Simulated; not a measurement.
# CHAlP+ (triplet): one geometry, many settings, part 2 of 2

Gaussian basis; the settings change from run to run.

### Step 6. CCSDT(Q)/B on ROHF/6-31G

File in.yaml:

```yaml
crystal:
  periodic: [false, false, false]
  atoms:
    - {symbol: Al, position_ang: [0.000000, 0.000000, -0.910497]}
    - {symbol: P, position_ang: [0.000000, 0.000000, 2.477321]}
    - {symbol: C, position_ang: [0.000000, 0.000000, 0.902670]}
    - {symbol: H, position_ang: [0.000000, 0.000000, -2.469495]}
basis:
  gaussian: {orbitals: 6-31G}
total_charge: 1
magnetization: {spin_polarized: false, initial_magnetization: 2}
correlation: {method: ccsdt_q_b, electrons: outside_noble_gas}
output: {forces: true}
```

Run with:

```bash
dft run in.yaml --threads 1 --pin off --events-out ev --progress --plain --max-ram 2393MiB
```

Standard output:

```text
Functional definition: HF
  name "HF"
  cite "Fock, Z. Phys. 61, 126 (1930) doi:10.1007/BF01340294"
  parent pbe
  exchange = exact_x
  correlation = 0
754 factors; integrals over basis functions are off by at most 8.4e-8 eV
mean field evaluation 1: about -16878.5469 eV, gradient 3.7e1 eV
mean field evaluation 2: about -16878.5561 eV, gradient 3.7e1 eV
mean field evaluation 4: about -16886.6772 eV, gradient 7.2e0 eV
mean field evaluation 8: about -16887.0679 eV, gradient 1.4e-1 eV
mean field evaluation 16: about -16887.5453 eV, gradient 8.0e-1 eV
mean field evaluation 32: about -16887.0683 eV, gradient 5.7e-2 eV
mean field evaluation 64: about -16887.0674 eV, gradient 3.5e-1 eV
mean field evaluation 96: about -16887.0442 eV, gradient 2.8e0 eV
mean field evaluation 128: about -16887.0686 eV, gradient 3.9e-2 eV
mean field evaluation 160: about -16880.0309 eV, gradient 1.9e0 eV
mean field evaluation 192: about -16887.6552 eV, gradient 8.7e-4 eV
mean field evaluation 224: about -16881.3504 eV, gradient 5.3e0 eV
mean field evaluation 256: about -16885.3931 eV, gradient 1.3e0 eV
mean field evaluation 288: about -16883.5313 eV, gradient 1.3e-1 eV
mean field evaluation 320: about -16882.0339 eV, gradient 5.9e-4 eV
mean field evaluation 352: about -16887.6521 eV, gradient 6.2e-1 eV
mean field evaluation 384: about -16885.9771 eV, gradient 1.7e1 eV
mean field evaluation 416: about -16884.3380 eV, gradient 2.2e-1 eV
mean field evaluation 448: about -16883.9312 eV, gradient 2.5e-4 eV
mean field evaluation 480: about -16883.5295 eV, gradient 5.1e-3 eV
mean field evaluation 512: about -16881.6623 eV, gradient 3.2e-1 eV
mean field evaluation 544: about -16879.6630 eV, gradient 2.8e-3 eV
mean field evaluation 576: about -16879.6435 eV, gradient 1.8e-1 eV
mean field evaluation 608: about -16878.6183 eV, gradient 3.1e0 eV
mean field evaluation 640: about -16882.3667 eV, gradient 5.9e0 eV
mean field evaluation 672: about -16880.2574 eV, gradient 1.0e-1 eV
mean field evaluation 704: about -16887.6547 eV, gradient 1.4e-1 eV
mean field evaluation 736: about -16885.4255 eV, gradient 5.2e-1 eV
mean field evaluation 768: about -16887.0678 eV, gradient 1.0e-1 eV
mean field evaluation 800: about -16885.4340 eV, gradient 9.7e-2 eV
mean field evaluation 832: about -16882.0636 eV, gradient 6.1e0 eV
mean field evaluation 864: about -16883.9759 eV, gradient 9.0e0 eV
mean field evaluation 896: about -16887.6507 eV, gradient 6.5e-1 eV
mean field evaluation 928: about -16886.4236 eV, gradient 1.3e1 eV
mean field evaluation 960: about -16885.1949 eV, gradient 2.9e0 eV
mean field evaluation 992: about -16883.5453 eV, gradient 1.8e0 eV
mean field evaluation 1024: about -16884.3406 eV, gradient 7.1e-3 eV
mean field evaluation 1056: about -16883.9312 eV, gradient 5.6e-4 eV
mean field evaluation 1088: about -16884.3406 eV, gradient 6.6e-4 eV
mean field -16887.65518440 eV, -620.6098811627 hartree, gradient 2.3e-6 eV, S^2 2.000000; 13 other end points of the search recorded, 0 dependent functions left out
mean field evaluation 1120: about -16887.4665 eV, gradient 1.7e0 eV
mean field evaluation 1152: about -16887.5952 eV, gradient 7.5e-1 eV
mean field evaluation 1184: about -16887.1401 eV, gradient 7.4e-2 eV
determinant -16887.65518440 eV, -620.6098811627 hartree, with singles and doubles -16892.01378740 eV, -620.7700568686 hartree
determinant -16887.06858530 eV, -620.5883240437 hartree, with singles and doubles -16891.45952829 eV, -620.7496882222 hartree
determinant -16885.43450206 eV, -620.5282725920 hartree, with singles and doubles -16890.77279923 eV, -620.7244513946 hartree
determinant -16884.34055716 eV, -620.4880708586 hartree, with singles and doubles -16889.30155815 eV, -620.6703842824 hartree
11 core orbitals not correlated: weight in the atoms' cores, before any rotation towards them, 1.000 or more for the frozen orbitals, at most 0.000 for the correlated occupied ones
reference -16887.65518440 eV, -620.6098811627 hartree; 7, 5 occupied and 19, 21 virtual orbitals, 754 factors
second order -3.56084351 eV of doubles, -0.02615778 eV of singles
cycle   1  -3.96829182 eV  change   -3.8e-1 eV  update   9.2e-2
cycle   2  -4.33577166 eV  change   -3.7e-1 eV  update   4.8e-2
cycle   3  -4.48570940 eV  change   -1.5e-1 eV  update   3.2e-2
cycle   4  -4.49992239 eV  change   -1.4e-2 eV  update   2.2e-2
cycle   5  -4.52006147 eV  change   -2.0e-2 eV  update   2.0e-2
cycle   6  -4.54283000 eV  change   -2.3e-2 eV  update   1.8e-2
cycle   7  -4.56544702 eV  change   -2.3e-2 eV  update   1.8e-2
cycle   8  -4.63250358 eV  change   -6.7e-2 eV  update   1.7e-2
cycle   9  -4.77030283 eV  change   -1.4e-1 eV  update   1.4e-2
cycle  10  -4.77749325 eV  change   -7.2e-3 eV  update   7.6e-3
cycle  11  -4.80769780 eV  change   -3.0e-2 eV  update   5.3e-3
cycle  12  -4.81285735 eV  change   -5.2e-3 eV  update   2.8e-3
cycle  13  -4.80959859 eV  change    3.3e-3 eV  update   1.9e-3
cycle  14  -4.81892092 eV  change   -9.3e-3 eV  update   1.2e-3
cycle  15  -4.81368461 eV  change    5.2e-3 eV  update   6.4e-4
cycle  16  -4.81577292 eV  change   -2.1e-3 eV  update   4.6e-4
cycle  17  -4.81592345 eV  change   -1.5e-4 eV  update   1.9e-4
cycle  18  -4.81598347 eV  change   -6.0e-5 eV  update   1.1e-4
cycle  19  -4.81602824 eV  change   -4.5e-5 eV  update   6.1e-5
cycle  20  -4.81605515 eV  change   -2.7e-5 eV  update   4.2e-5
cycle  21  -4.81607627 eV  change   -2.1e-5 eV  update   2.5e-5
cycle  22  -4.81606574 eV  change    1.1e-5 eV  update   1.4e-5
cycle  23  -4.81606056 eV  change    5.2e-6 eV  update   8.4e-6
cycle  24  -4.81606763 eV  change   -7.1e-6 eV  update   5.9e-6
cycle  25  -4.81606675 eV  change    8.8e-7 eV  update   2.6e-6
cycle  26  -4.81606655 eV  change    2.0e-7 eV  update   1.8e-6
cycle  27  -4.81606408 eV  change    2.5e-6 eV  update   1.3e-6
cycle  28  -4.81606274 eV  change    1.3e-6 eV  update   6.8e-7
cycle  29  -4.81606231 eV  change    4.4e-7 eV  update   4.0e-7
cycle  30  -4.81606187 eV  change    4.4e-7 eV  update   2.4e-7
perturbative correction -0.06486819 eV, -0.0023838622 hartree
WARN: these amplitudes may be one of several solutions (largest doubles amplitude 0.77, level shift 0.00 eV)
the calculation of the forces begins
Total energy: -16892.53611446 eV, -620.7892520342 hartree
Atom 0 at     0.000000     0.000000    -0.910497 Å, force    -0.000000     0.000000    -1.325682 eV/Å
Atom 1 at     0.000000     0.000000     2.477321 Å, force     0.000000    -0.000000     8.594122 eV/Å
Atom 2 at     0.000000     0.000000     0.902670 Å, force     0.000000     0.000000    -6.944400 eV/Å
Atom 3 at     0.000000     0.000000    -2.469495 Å, force    -0.000000    -0.000000    -0.324040 eV/Å
Dipole moment:     0.000000     0.000000    -1.012431 e Å
```

Run time: 87 s. Hardware: 1 thread of Arm Neoverse V2, shared host; peak memory 0.86 GiB.

From the report: correlation -4.8809 eV; T1 0.025; largest double amplitude 0.77. The report flags that the cluster equations may have other roots.

### Step 7. The runs in one table

 † marks a result that the program doubts.

```
                                  level         correlated  functions  energy (eV)   time
                    MRCISD+Q(4,5)/6-31G  outside noble gas         37  -16892.4160  6.5 s
                CCSD(T) on ROHF/cc-pVDZ  outside noble gas         55  -16898.0277   23 s
                    CCSD on UHF/cc-pVDZ  outside noble gas         55  -16897.7130  9.5 s
CCSD(T) on UHF/cc-pVDZ (relativity set)            valence         55  -16929.0010   52 s
             CCSDT(Q)/B on ROHF/6-31G †  outside noble gas         37  -16892.5361   87 s
```

### Step 8. Summary of results

The summary covers parts 1 to 2.

```
quantity                             value
    runs                                 5
quickest        MRCISD+Q(4,5)/6-31G, 6.5 s
 slowest  CCSDT(Q)/B on ROHF/6-31G †, 87 s
```

In words: Total energies in different bases, with other cores or another treatment of relativity can't be set against each other. CCSDT(Q)/B on ROHF/6-31G † took 13 times as long as MRCISD+Q(4,5)/6-31G; the jobs differ in more than the method.
